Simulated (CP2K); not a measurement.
# HF/3-21G run of SCl2O2 (sulfuryl chloride)

Aim: the energy change on altering one bond length of SCl2O2 (sulfuryl chloride) at HF/3-21G, from 2 runs. 

The results are computed with CP2K 2026.2.

11 further runs of the same task are left out: 9 that didn't finish, 2 set aside as unsound or not needed.

**Measured values to compare with.**

NIST CCCBDB quotes, for the gas: dipole moment 1.81 D.

The results are compared with them further down.

### Step 1. Starting point

The species is SCl2O2 (5 atoms), meant as a singlet with charge 0. SMILES: `O=S(=O)(Cl)Cl`. The shape is that of a PBE0-D4/def2-TZVP optimisation.

Bond lengths: O1–S2 1.415 Å, S2–O3 1.416 Å, S2–Cl4 2.013 Å, S2–Cl5 2.013 Å. Angles: O1–S2–O3 123.0°, O1–S2–Cl4 107.8°, O1–S2–Cl5 107.8°, O3–S2–Cl4 107.8°, O3–S2–Cl5 107.8°, Cl4–S2–Cl5 100.5°.

### Step 2. A single-point energy at HF/3-21G

Input file mol.inp:

```
&GLOBAL
  PROJECT mol
  RUN_TYPE ENERGY
  PRINT_LEVEL MEDIUM
&END GLOBAL

&FORCE_EVAL
  METHOD QUICKSTEP
  &DFT
    BASIS_SET_FILE_NAME ./3_21g.basis
    POTENTIAL_FILE_NAME POTENTIAL
    CHARGE 0
    MULTIPLICITY 1
    &QS
      METHOD GAPW
      EPS_DEFAULT 1.0E-10
    &END QS
    &MGRID
      CUTOFF 280
      REL_CUTOFF 50
      NGRIDS 4
    &END MGRID
    &POISSON
      PERIODIC NONE
      POISSON_SOLVER MULTIPOLE
    &END POISSON
    &SCF
      SCF_GUESS ATOMIC
      EPS_SCF 1.0E-07
      MAX_SCF 150
      ADDED_MOS 3
      &DIAGONALIZATION
        ALGORITHM STANDARD
      &END DIAGONALIZATION
      &MIXING
        METHOD DIRECT_P_MIXING
        ALPHA 0.4
      &END MIXING
    &END SCF
    # exchange and correlation
    &XC
      &XC_FUNCTIONAL NONE
      &END XC_FUNCTIONAL
      # exact exchange
      &HF
        FRACTION 1
        &SCREENING
          EPS_SCHWARZ 1.0E-10
          SCREEN_ON_INITIAL_P F
        &END SCREENING
        &INTERACTION_POTENTIAL
          POTENTIAL_TYPE COULOMB
        &END INTERACTION_POTENTIAL
        &MEMORY
          MAX_MEMORY 1050
        &END MEMORY
      &END HF
    &END XC
    &PRINT
      &MOMENTS
        PERIODIC F
        REFERENCE COM
        MAX_MOMENT 1
      &END MOMENTS
      &MO ON
        ENERGIES T
        OCCUPATION_NUMBERS T
        NDIGITS 6
        &EACH
          QS_SCF 0
        &END EACH
        ADD_LAST NUMERIC
      &END MO
      &LOWDIN ON
      &END LOWDIN
      &HIRSHFELD OFF
      &END HIRSHFELD
      &MO_MOLDEN ON
        NDIGITS 8
      &END MO_MOLDEN
    &END PRINT
  &END DFT
  # atoms, cell and kinds
  &SUBSYS
    &CELL
      ABC [angstrom] 9.2 9.6 9.8
      PERIODIC NONE
    &END CELL
    &COORD
      O      5.723900     5.640700     3.523900
      S      4.789300     5.467200     4.572700
      O      3.476100     5.994100     4.529500
      Cl     4.648200     3.495200     4.950400
      Cl     5.651500     6.104800     6.276100
    &END COORD
    &KIND O
      BASIS_SET 3-21G
      POTENTIAL ALL
      LEBEDEV_GRID 194
      RADIAL_GRID 100
    &END KIND
    &KIND S
      BASIS_SET 3-21G
      POTENTIAL ALL
      LEBEDEV_GRID 194
      RADIAL_GRID 100
    &END KIND
    &KIND Cl
      BASIS_SET 3-21G
      POTENTIAL ALL
      LEBEDEV_GRID 194
      RADIAL_GRID 100
    &END KIND
  &END SUBSYS
&END FORCE_EVAL
```

Run with:

```sh
$ OMP_NUM_THREADS=1 cp2k.psmp -i mol.inp -o mol.out
```

Standard output:

```text
CP2K| version string:                                       CP2K version 2026.2
[...]
 GLOBAL| Method name                                                        CP2K
[...]
 GLOBAL| Run type                                                         ENERGY
[...]
 DFT| Spin restricted Kohn-Sham (RKS) calculation                            RKS
 DFT| Multiplicity                                                             1
[...]
 DFT| Charge                                                                   0
[...]
 QS| Method:                                                                GAPW
[...]
 QS| Density cutoff [a.u.]:                                                140.0
[...]
 QS| Relative density cutoff [a.u.]:                                        25.0
[...]
                             - Atoms:                                          5
[...]
                             - Spherical basis functions:                     57
[...]
 Number of electrons:                                                         66
[...]
     1 P_Mix/Diag. 0.40E+00    1.1     0.37510154     -1460.5861742657 -1.46E+03
[...]
    20 DIIS/Diag.  0.42E-07    0.2     0.00000002     -1458.6880405370 -9.09E-13
  *** SCF run converged in    20 steps ***
[...]
  Overlap energy of the core charge distribution:               0.00000393703973
  Self energy of the core charge distribution:               -715.44858537799564
  Core Hamiltonian energy:                                   -764.95789337314909
  Hartree energy:                                             117.83085175689102
  Exchange-correlation energy:                                  0.00000000000000
  Hartree-Fock Exchange energy:                               -96.63235342259216
[...]
                     Mulliken Population Analysis
 #  Atom  Element  Kind  Atomic population                           Net charge
       1     O        1          8.683129                             -0.683129
       2     S        2         14.499176                              1.500824
       3     O        1          8.682531                             -0.682531
       4     Cl       3         17.066923                             -0.066923
       5     Cl       3         17.068240                             -0.068240
 # Total charge                             66.000000                 -0.000000
[...]
  Dipole moment [Debye]
    X=  0.4622564E+00 Y= -0.8770801E+00 Z=  0.1346553E+01  Total=      1.6721708
 ENERGY| Total FORCE_EVAL ( QS ) energy [hartree]          -1458.688040536950211
[...]
```

It took 6.6 s on 1 thread of Arm Neoverse V1, shared host; peak memory 0.45 GiB.

### Step 3. The distorted shape at the same level

Input file run.inp:

```
&GLOBAL
 PROJECT_NAME run
 RUN_TYPE ENERGY
 PRINT_LEVEL MEDIUM
&END GLOBAL

&FORCE_EVAL
 METHOD QUICKSTEP
 &DFT
  BASIS_SET_FILE_NAME ./3_21g.basis
  POTENTIAL_FILE_NAME POTENTIAL
  &QS
   METHOD GAPW
   EPS_DEFAULT 1.0E-10
  &END QS
  &MGRID
   CUTOFF 280
   REL_CUTOFF 50
   NGRIDS 4
  &END MGRID
  ! cluster boundary conditions
  &POISSON
   PERIODIC NONE
   POISSON_SOLVER MULTIPOLE
  &END POISSON
  ! self-consistent field
  &SCF
   SCF_GUESS ATOMIC
   EPS_SCF 1.0E-07
   MAX_SCF 150
   ADDED_MOS 3
   &DIAGONALIZATION
    ALGORITHM STANDARD
   &END DIAGONALIZATION
   &MIXING
    METHOD DIRECT_P_MIXING
    ALPHA 0.4
   &END MIXING
  &END SCF
  ! exchange and correlation
  &XC
   &XC_FUNCTIONAL NONE
   &END XC_FUNCTIONAL
   &HF
    FRACTION 1
    &SCREENING
     EPS_SCHWARZ 1.0E-10
    &END SCREENING
    &MEMORY
     MAX_MEMORY 1050
    &END MEMORY
   &END HF
  &END XC
  &PRINT
   &MOMENTS
    PERIODIC F
    REFERENCE COM
    MAX_MOMENT 1
   &END MOMENTS
   &MO ON
    ENERGIES T
    OCCUPATION_NUMBERS T
    NDIGITS 6
    &EACH
     QS_SCF 0
    &END EACH
    ADD_LAST NUMERIC
   &END MO
   &LOWDIN ON
   &END LOWDIN
   &HIRSHFELD OFF
   &END HIRSHFELD
  &END PRINT
 &END DFT
 &SUBSYS
  ! box in angstrom
  &CELL
   ABC 9.2 12 9.8
   PERIODIC NONE
  &END CELL
  &COORD
   O      5.723900     8.023923     3.523900
   S      4.789300     7.850423     4.572700
   O      3.476100     8.377323     4.529500
   Cl     4.478877     3.511977     5.403649
   Cl     5.651500     8.488023     6.276100
  &END COORD
  &KIND O
   BASIS_SET 3-21G
   POTENTIAL ALL
   LEBEDEV_GRID 194
   RADIAL_GRID 100
  &END KIND
  &KIND S
   BASIS_SET 3-21G
   POTENTIAL ALL
   LEBEDEV_GRID 194
   RADIAL_GRID 100
  &END KIND
  &KIND Cl
   BASIS_SET 3-21G
   POTENTIAL ALL
   LEBEDEV_GRID 194
   RADIAL_GRID 100
  &END KIND
 &END SUBSYS
&END FORCE_EVAL
```

Run with:

```sh
$ OMP_NUM_THREADS=1 cp2k.psmp -i run.inp > run.out 2>&1
```

Standard output:

```text
CP2K| version string:                                       CP2K version 2026.2
[...]
 GLOBAL| Method name                                                        CP2K
[...]
 GLOBAL| Run type                                                         ENERGY
[...]
 DFT| Spin restricted Kohn-Sham (RKS) calculation                            RKS
 DFT| Multiplicity                                                             1
[...]
 DFT| Charge                                                                   0
[...]
 QS| Method:                                                                GAPW
[...]
 QS| Density cutoff [a.u.]:                                                140.0
[...]
 QS| Relative density cutoff [a.u.]:                                        25.0
[...]
                             - Atoms:                                          5
[...]
                             - Spherical basis functions:                     57
[...]
 Number of electrons:                                                         66
[...]
     1 P_Mix/Diag. 0.40E+00    1.1     0.36781843     -1459.9795541679 -1.46E+03
[...]
    41 DIIS/Diag.  0.60E-06    0.3     0.00000008     -1458.5658351383 -2.05E-12
  *** SCF run converged in    41 steps ***
[...]
  Overlap energy of the core charge distribution:               0.00000393049948
  Self energy of the core charge distribution:               -715.44858537799564
  Core Hamiltonian energy:                                   -765.37308330515179
  Hartree energy:                                             118.19411578649658
  Exchange-correlation energy:                                  0.00000000000000
  Hartree-Fock Exchange energy:                               -96.35417627123979
[...]
                     Mulliken Population Analysis
 #  Atom  Element  Kind  Atomic population                           Net charge
       1     O        1          8.624330                             -0.624330
       2     S        2         14.408287                              1.591713
       3     O        1          8.624276                             -0.624276
       4     Cl       3         17.306648                             -0.306648
       5     Cl       3         17.036459                             -0.036459
 # Total charge                             66.000000                  0.000000
[...]
  Dipole moment [Debye]
    X=  0.1028071E+01 Y=  0.5198317E+01 Z=  0.4666379E+00  Total=      5.3195094
 ENERGY| Total FORCE_EVAL ( QS ) energy [hartree]          -1458.565835138300599
[...]
```

Wall time 12 s (1 thread of Arm Neoverse V1, shared host); peak memory 0.53 GiB.

### Step 4. What came out

Level: HF/3-21G.

```
                                                          quantity           value
                                         first shape: total energy  -1458.68804 Eh
                                        first shape: dipole moment          1.67 D
                                          first shape: HOMO energy       -13.78 eV
                                          first shape: LUMO energy        -0.55 eV
                                        first shape: HOMO–LUMO gap        13.23 eV
                                     distorted shape: total energy  -1458.56584 Eh
                                    distorted shape: dipole moment          5.32 D
                                      distorted shape: HOMO energy        -9.26 eV
                                      distorted shape: LUMO energy        -5.76 eV
                                    distorted shape: HOMO–LUMO gap         3.50 eV
energy change with the S2–Cl4 bond stretched from 2.013 to 4.428 Å        3.325 eV
```

What this shows: One bond (distorted shape) is far stretched, which a spin-restricted single reference describes badly; a broken-symmetry solution may lie lower. With the S2–Cl4 bond stretched from 2.013 to 4.428 Å the energy rises by 3.33 eV (77 kcal/mol). The first shape isn't relaxed at this level, so the change isn't measured from a minimum. A restricted reference can't describe the breaking bond well at this length. The measured dipole moment is 1.81 D (NIST CCCBDB); the computed value is 0.14 D (8 %) too low.
